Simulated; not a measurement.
# H₃O+ (singlet): correlated methods under varied settings at scale of all distances = 1.277

Aim: run H₃O+ (singlet) at one geometry under a spread of methods and options, and see what each costs and gives.

The runs use an electronic-structure code, Gaussian basis; the settings change from run to run.

17 further runs of the same task are left out: 1 for a known fault of the program, 13 that didn't finish, 3 set aside as unsound or not needed. Runs told in other sessions of the task aren't counted.

## 1. The geometry

The geometry derives from a PBE0/def2-TZVP stationary point (not a proven minimum). All distances are scaled together.

4 atoms, charge 1, spin multiplicity 1.

Atoms are counted from 1 here; the program's logs count them from 0.

Bond lengths: O1–H2 1.249 Å, O1–H3 1.249 Å, O1–H4 1.249 Å. Angles: H2–O1–H3 113.0°, H2–O1–H4 113.0°, H3–O1–H4 113.0°.

## 2. CISD/6-31G

Contents of in.yaml:

```yaml
crystal:
  periodic: [false, false, false]
  atoms:
    - {symbol: O, position_ang: [0.000200, -0.000133, -0.053535]}
    - {symbol: H, position_ang: [1.201697, 0.018094, 0.287715]}
    - {symbol: H, position_ang: [-0.617487, 1.033631, 0.278386]}
    - {symbol: H, position_ang: [-0.587387, -1.049610, 0.283684]}
basis:
  gaussian: {orbitals: 6-31G}
total_charge: 1
correlation: {active_space: {ras: {orbitals: [5, 0, 10], electrons: 10, max_holes: 2, max_particles: 2}, fixed_orbitals: true}}
```

Launch:

```bash
dft run in.yaml --threads 1 --pin off --events-out ev --progress --plain --max-ram 2393MiB
```

The log of the run:

```text
Functional definition: HF
  name "HF"
  cite "Fock, Z. Phys. 61, 126 (1930) doi:10.1007/BF01340294"
  parent pbe
  exchange = exact_x
  correlation = 0
171 factors; integrals over basis functions are off by at most 2.8e-4 eV
mean field evaluation 1: about -2064.5433 eV, gradient 6.3e1 eV
mean field evaluation 2: about -2064.5424 eV, gradient 6.3e1 eV
mean field evaluation 4: about -2071.9716 eV, gradient 1.6e0 eV
mean field evaluation 8: about -2071.9860 eV, gradient 1.1e-1 eV
mean field -2071.98611201 eV, -76.1440851738 hartree, gradient 3.2e-6 eV, S^2 0.000000; 0 other end points of the search recorded, 0 dependent functions left out
reference -2071.98611201 eV, -76.1440851738 hartree; 5, 5 occupied and 10, 10 virtual orbitals, 171 factors
state -2076.26670894 eV, -76.3013942094 hartree
Total energy: -2076.26670894 eV, -76.3013942094 hartree
```

Wall time 0.3 s (1 thread of Arm Neoverse V1, shared host).

From the report: 1,841 determinants.

## 3. BCCD on RHF/cc-pVDZ

Edit in.yaml of step 2 so:

```diff
@@ -8,4 +8,5 @@
 basis:
-  gaussian: {orbitals: 6-31G}
+  gaussian: {orbitals: cc-pVDZ}
 total_charge: 1
-correlation: {active_space: {ras: {orbitals: [5, 0, 10], electrons: 10, max_holes: 2, max_particles: 2}, fixed_orbitals: true}}
+magnetization: {spin_polarized: false}
+correlation: {method: bccd, electrons: valence}
```

Same command.

The log of the run, cut to the lines that bear on the results:

```text
Functional definition: HF
  name "HF"
  cite "Fock, Z. Phys. 61, 126 (1930) doi:10.1007/BF01340294"
  parent pbe
[...]
268 factors; integrals over basis functions are off by at most 8.1e-4 eV
[...]
mean field -2072.93416935 eV, -76.1789256384 hartree, gradient 9.0e-7 eV, S^2 0.000000; 0 other end points of the search recorded, 0 dependent functions left out
1 core orbitals not correlated: weight in the atoms' cores, before any rotation towards them, 1.000 or more for the frozen orbitals, at most 0.000 for the correlated occupied ones
reference -2072.93416935 eV, -76.1789256384 hartree; 4, 4 occupied and 24, 24 virtual orbitals, 268 factors
second order -6.23138704 eV of doubles, -0.00000000 eV of singles
cycle   1  -6.22666229 eV  change    4.7e-3 eV  update   5.7e-2
[...]
cycle  10  -6.46596811 eV  change    5.7e-6 eV  update   2.7e-6
Total energy: -2079.40013746 eV, -76.4165455835 hartree
```

Wall time 0.21 s (1 thread of Arm Neoverse V1, shared host).

From the report: correlation -6.4660 eV; largest double amplitude 0.06.

## 4. CASCI(6,4)/def2-SVP

Edit in.yaml of step 3 so:

```diff
@@ -8,5 +8,5 @@
 basis:
-  gaussian: {orbitals: cc-pVDZ}
+  gaussian: {orbitals: def2-SVP}
 total_charge: 1
-magnetization: {spin_polarized: false}
-correlation: {method: bccd, electrons: valence}
+correlation: {active_space: {window: {electrons: 6, orbitals: 4}, fixed_orbitals: true, states: [{multiplicity: 1, weights: [0.5, 1, 1]}]}}
+accuracy: high
```

Same command.

The log of the run:

```text
Functional definition: HF
  name "HF"
  cite "Fock, Z. Phys. 61, 126 (1930) doi:10.1007/BF01340294"
  parent pbe
  exchange = exact_x
  correlation = 0
579 factors; integrals over basis functions are off by at most 3.0e-9 eV
mean field evaluation 1: about -2063.3527 eV, gradient 6.4e1 eV
mean field evaluation 2: about -2063.3521 eV, gradient 6.4e1 eV
mean field evaluation 4: about -2071.1191 eV, gradient 2.0e0 eV
mean field evaluation 8: about -2071.1355 eV, gradient 1.4e-4 eV
mean field -2071.13545628 eV, -76.1128241522 hartree, gradient 1.8e-8 eV, S^2 0.000000; 0 other end points of the search recorded, 0 dependent functions left out
reference -2071.13545628 eV, -76.1128241522 hartree; 5, 5 occupied and 24, 24 virtual orbitals, 579 factors
state -2071.19638225 eV, -76.1150631402 hartree
state -2061.73807037 eV, -75.7674765897 hartree
state -2058.90588165 eV, -75.6633955740 hartree
Total energy: -2062.49685725 eV, -75.7953614935 hartree
```

Wall time 0.12 s (1 thread of Arm Neoverse V1, shared host).

From the report: 10 determinants; active occupations (of the averaged states) 2.00, 1.60, 1.60, 0.80.

## 5. BCCD/def2-mTZVP

Edit in.yaml of step 4 so:

```diff
@@ -8,5 +8,6 @@
 basis:
-  gaussian: {orbitals: def2-SVP}
+  gaussian: {orbitals: def2-mTZVP}
 total_charge: 1
-correlation: {active_space: {window: {electrons: 6, orbitals: 4}, fixed_orbitals: true, states: [{multiplicity: 1, weights: [0.5, 1, 1]}]}}
-accuracy: high
+magnetization: {spin_polarized: false}
+hamiltonian: {xc: {name: PBE0}}
+correlation: {method: bccd, electrons: all}
```

The command is unchanged.

The log of the run, cut to the lines that bear on the results:

```text
Functional definition: PBE0
  name "PBE0"
  cite "Adamo & Barone, J. Chem. Phys. 110, 6158 (1999) doi:10.1063/1.478522"
  cite "Perdew, Burke & Ernzerhof, Phys. Rev. Lett. 77, 3865 (1996) doi:10.1103/PhysRevLett.77.3865"
  parent pbe
[...]
321 factors; integrals over basis functions are off by at most 1.1e-3 eV
[...]
mean field -2082.62680587 eV, -76.5351234606 hartree, gradient 2.9e-6 eV, S^2 0.000000; 0 other end points of the search recorded, 0 dependent functions left out
reference -2073.14440325 eV, -76.1866515917 hartree; 5, 5 occupied and 28, 28 virtual orbitals, 321 factors
second order -7.09699114 eV of doubles, -0.14833573 eV of singles
cycle   1  -6.94111133 eV  change    3.0e-1 eV  update   6.2e-2
[...]
cycle  10  -7.20180165 eV  change    8.6e-6 eV  update   3.9e-6
Total energy: -2080.34620490 eV, -76.4513129207 hartree
```

Run time: 0.63 s. Hardware: 1 thread of Arm Neoverse V1, shared host.

From the report: correlation -7.2018 eV; largest double amplitude 0.06.

## 6. HF/cc-pVDZ

Edit in.yaml of step 5 so:

```diff
@@ -8,6 +8,7 @@
 basis:
-  gaussian: {orbitals: def2-mTZVP}
+  gaussian: {orbitals: cc-pVDZ}
 total_charge: 1
-magnetization: {spin_polarized: false}
-hamiltonian: {xc: {name: PBE0}}
-correlation: {method: bccd, electrons: all}
+magnetization: {spin_polarized: true, initial_magnetization: 0}
+hamiltonian: {xc: hf}
+accuracy: high
+output: {orbitals: {seedname: orbitals}}
```

Same command.

The log of the run:

```text
Functional definition: HF
  name "HF"
  cite "Fock, Z. Phys. 61, 126 (1930) doi:10.1007/BF01340294"
  parent pbe
  exchange = exact_x
  correlation = 0
577 factors; integrals over basis functions are off by at most 2.7e-9 eV
mean field evaluation 1: about -2065.1951 eV, gradient 4.5e1 eV
mean field evaluation 2: about -2065.1946 eV, gradient 4.5e1 eV
mean field evaluation 4: about -2072.9177 eV, gradient 1.4e0 eV
mean field evaluation 8: about -2072.9342 eV, gradient 1.2e-4 eV
mean field evaluation 16: about -2066.6087 eV, gradient 8.3e0 eV
mean field -2072.93417004 eV, -76.1789256637 hartree, gradient 9.6e-8 eV, S^2 0.000000; 0 other end points of the search recorded, 0 dependent functions left out
reference -2072.93417004 eV, -76.1789256637 hartree; 5, 5 occupied and 24, 24 virtual orbitals, 577 factors
Total energy: -2072.93417004 eV, -76.1789256637 hartree
```

Run time: 0.15 s. Hardware: 1 thread of Arm Neoverse V1, shared host.

From the report: ⟨S²⟩ of the determinant 0.000 (pure singlet: 0.00).

## 7. CCSDT(Q) on RHF/6-31G

Edit in.yaml of step 6 so:

```diff
@@ -8,7 +8,6 @@
 basis:
-  gaussian: {orbitals: cc-pVDZ}
+  gaussian: {orbitals: 6-31G}
 total_charge: 1
-magnetization: {spin_polarized: true, initial_magnetization: 0}
-hamiltonian: {xc: hf}
-accuracy: high
-output: {orbitals: {seedname: orbitals}}
+magnetization: {spin_polarized: false}
+correlation: {method: ccsdt_q, electrons: valence}
+output: {forces: true}
```

Same command.

The log of the run, cut to the lines that bear on the results:

```text
Functional definition: HF
  name "HF"
  cite "Fock, Z. Phys. 61, 126 (1930) doi:10.1007/BF01340294"
  parent pbe
[...]
276 factors; integrals over basis functions are off by at most 2.1e-7 eV
[...]
mean field -2071.98614363 eV, -76.1440863357 hartree, gradient 3.2e-6 eV, S^2 0.000000; 0 other end points of the search recorded, 0 dependent functions left out
1 core orbitals not correlated: weight in the atoms' cores, before any rotation towards them, 1.000 or more for the frozen orbitals, at most 0.000 for the correlated occupied ones
reference -2071.98614363 eV, -76.1440863357 hartree; 4, 4 occupied and 10, 10 virtual orbitals, 276 factors
second order -4.31547980 eV of doubles, -0.00000000 eV of singles
cycle   1  -4.24279168 eV  change    7.3e-2 eV  update   6.5e-2
[...]
cycle  14  -4.57718351 eV  change    1.1e-7 eV  update   8.6e-8
perturbative correction -0.02310882 eV, -0.0008492334 hartree
[...]
Total energy: -2076.58643596 eV, -76.3131439605 hartree
Atom 0 at     0.000200    -0.000133    -0.053535 Å, force    -0.013023     0.008670     3.483340 eV/Å
Atom 1 at     1.201697     0.018094     0.287715 Å, force    -4.790678    -0.072216    -1.178867 eV/Å
Atom 2 at    -0.617487     1.033631     0.278386 Å, force     2.461849    -4.120847    -1.141676 eV/Å
Atom 3 at    -0.587387    -1.049610     0.283684 Å, force     2.341852     4.184392    -1.162797 eV/Å
Dipole moment:    -0.001758     0.001170     0.470169 e Å
```

Wall time 0.9 s (1 thread of Arm Neoverse V1, shared host).

From the report: correlation -4.6003 eV; T1 0.017; largest double amplitude 0.08.

## 8. CCSD(T) on RHF/6-31++G**

Edit in.yaml of step 7 so:

```diff
@@ -8,6 +8,6 @@
 basis:
-  gaussian: {orbitals: 6-31G}
+  gaussian: {orbitals: "6-31++G**"}
 total_charge: 1
 magnetization: {spin_polarized: false}
-correlation: {method: ccsdt_q, electrons: valence}
-output: {forces: true}
+correlation: {method: ccsd_t, electrons: outside_noble_gas}
+accuracy: high
```

Launched as before.

The log of the run, cut to the lines that bear on the results:

```text
Functional definition: HF
  name "HF"
  cite "Fock, Z. Phys. 61, 126 (1930) doi:10.1007/BF01340294"
  parent pbe
[...]
725 factors; integrals over basis functions are off by at most 3.4e-9 eV
[...]
mean field -2072.80504934 eV, -76.1741805656 hartree, gradient 1.5e-8 eV, S^2 0.000000; 0 other end points of the search recorded, 0 dependent functions left out
1 core orbitals not correlated: weight in the atoms' cores, before any rotation towards them, 1.000 or more for the frozen orbitals, at most 0.000 for the correlated occupied ones
reference -2072.80504934 eV, -76.1741805656 hartree; 4, 4 occupied and 32, 32 virtual orbitals, 725 factors
second order -6.14069239 eV of doubles, -0.00000000 eV of singles
cycle   1  -6.08089579 eV  change    6.0e-2 eV  update   6.2e-2
[...]
cycle  22  -6.34080329 eV  change   5.2e-10 eV  update  2.0e-10
perturbative correction -0.13522654 eV, -0.0049694836 hartree
Total energy: -2079.28107917 eV, -76.4121702720 hartree
```

Run time: 0.48 s. Hardware: 1 thread of Arm Neoverse V1, shared host.

From the report: correlation -6.4760 eV; T1 0.016; largest double amplitude 0.04.

## 9. BCCD(T)/6-31G

Edit in.yaml of step 8 so:

```diff
@@ -8,6 +8,6 @@
 basis:
-  gaussian: {orbitals: "6-31++G**"}
+  gaussian: {orbitals: 6-31G}
 total_charge: 1
-magnetization: {spin_polarized: false}
-correlation: {method: ccsd_t, electrons: outside_noble_gas}
-accuracy: high
+magnetization: {spin_polarized: true, initial_magnetization: 0}
+hamiltonian: {xc: {name: PBE}, pseudopotentials: {relativity: none}}
+correlation: {method: bccd_t, electrons: all, diis_vectors: 2}
```

Same command.

The log of the run, cut to the lines that bear on the results:

```text
Functional definition: PBE
  name "PBE"
  cite "Perdew, Burke & Ernzerhof, Phys. Rev. Lett. 77, 3865 (1996) doi:10.1103/PhysRevLett.77.3865"
  parent pbe
[...]
171 factors; integrals over basis functions are off by at most 2.8e-4 eV
[...]
mean field -2081.65900060 eV, -76.4995572729 hartree, gradient 3.2e-7 eV, S^2 0.000000; 1 other end points of the search recorded, 0 dependent functions left out
reference -2071.72820420 eV, -76.1346072367 hartree; 5, 5 occupied and 10, 10 virtual orbitals, 171 factors
second order -4.59870770 eV of doubles, -0.20213460 eV of singles
cycle   1  -4.54453167 eV  change    2.5e-1 eV  update   5.7e-2
[...]
cycle  12  -4.77920400 eV  change   -2.2e-6 eV  update   4.8e-6
perturbative correction -0.07585321 eV, -0.0027875542 hartree
Total energy: -2076.58326142 eV, -76.3130272984 hartree
```

Run time: 0.72 s. Hardware: 1 thread of Arm Neoverse V1, shared host.

From the report: ⟨S²⟩ of the determinant 0.000 (pure singlet: 0.00); correlation -4.8551 eV; largest double amplitude 0.07.

## 10. CCSDT/6-31G

Edit in.yaml of step 9 so:

```diff
@@ -11,3 +11,4 @@
 magnetization: {spin_polarized: true, initial_magnetization: 0}
-hamiltonian: {xc: {name: PBE}, pseudopotentials: {relativity: none}}
-correlation: {method: bccd_t, electrons: all, diis_vectors: 2}
+hamiltonian: {xc: {name: B3LYP}}
+correlation: {method: ccsdt, electrons: valence}
+accuracy: high
```

Launched as before.

The log of the run, cut to the lines that bear on the results:

```text
Functional definition: B3LYP
  name "B3LYP"
  cite "Stephens, Devlin, Chabalowski & Frisch, J. Phys. Chem. 98, 11623 (1994) doi:10.1021/j100096a001"
  cite "Becke, Phys. Rev. A 38, 3098 (1988) doi:10.1103/PhysRevA.38.3098"
  cite "Lee, Yang & Parr, Phys. Rev. B 37, 785 (1988) doi:10.1103/PhysRevB.37.785"
  cite "Vosko, Wilk & Nusair, Can. J. Phys. 58, 1200 (1980) doi:10.1139/p80-159"
[...]
283 factors; integrals over basis functions are off by at most 3.6e-9 eV
[...]
mean field -2083.75321379 eV, -76.5765181880 hartree, gradient 1.2e-8 eV, S^2 0.000000; 1 other end points of the search recorded, 0 dependent functions left out
1 core orbitals not correlated: weight in the atoms' cores, before any rotation towards them, 1.000 or more for the frozen orbitals, at most 0.000 for the correlated occupied ones
reference -2071.80125553 eV, -76.1372918235 hartree; 4, 4 occupied and 10, 10 virtual orbitals, 283 factors
second order -4.52488101 eV of doubles, -0.13836347 eV of singles
cycle   1  -4.43796470 eV  change    2.2e-1 eV  update   6.1e-2
[...]
cycle  21  -4.75065921 eV  change   6.3e-10 eV  update  5.4e-10
Total energy: -2076.55191474 eV, -76.3118753294 hartree
```

Run time: 2.1 s. Hardware: 1 thread of Arm Neoverse V1, shared host.

From the report: ⟨S²⟩ of the determinant 0.000 (pure singlet: 0.00); correlation -4.7507 eV; T1 0.008; largest double amplitude 0.08. The orbitals are Kohn-Sham ones, so correlation energy and T1 don't compare with those on Hartree-Fock orbitals.

## 11. All runs side by side

Where basis and cores are those of an earlier FCI/6-31G run (-2076.5845 eV), and the records show the same count of frozen orbitals and kind of state, the miss against it is given; a blank cell means that this couldn't be shown.

| level | correlated | functions | energy (eV) | from FCI (meV) | time |
| --- | --- | --- | --- | --- | --- |
| CISD/6-31G | all | 15 | -2076.2667 |  | 0.3 s |
| BCCD on RHF/cc-pVDZ | valence | 29 | -2079.4001 |  | 0.21 s |
| CASCI(6,4)/def2-SVP (mean of several states) |  | 29 | -2062.4969 |  | 0.12 s |
| BCCD/def2-mTZVP (on PBE0 orbitals) | all | 33 | -2080.3462 |  | 0.63 s |
| HF/cc-pVDZ |  | 29 | -2072.9342 |  | 0.15 s |
| CCSDT(Q) on RHF/6-31G | valence | 15 | -2076.5864 | -2.0 | 0.9 s |
| CCSD(T) on RHF/6-31++G** | outside noble gas | 37 | -2079.2811 |  | 0.48 s |
| BCCD(T)/6-31G (on PBE orbitals) | all | 15 | -2076.5833 |  | 0.72 s |
| CCSDT/6-31G (on B3LYP orbitals) | valence | 15 | -2076.5519 | 32.5 | 2.1 s |

## 12. Outcome

| quantity | value |
| --- | --- |
| runs | 9 |
| quickest | CASCI(6,4)/def2-SVP (mean of several states), 0.12 s |
| slowest | CCSDT/6-31G (on B3LYP orbitals), 2.1 s |

What this shows: Total energies in different bases, with other cores or another treatment of relativity can't be set against each other. CCSDT/6-31G (on B3LYP orbitals) took 18 times as long as CASCI(6,4)/def2-SVP (mean of several states); the jobs differ in more than the method. Among the correlated runs with a miss given, it spans -2 to +33 meV. Cores frozen from Kohn-Sham orbitals shift the total energy.
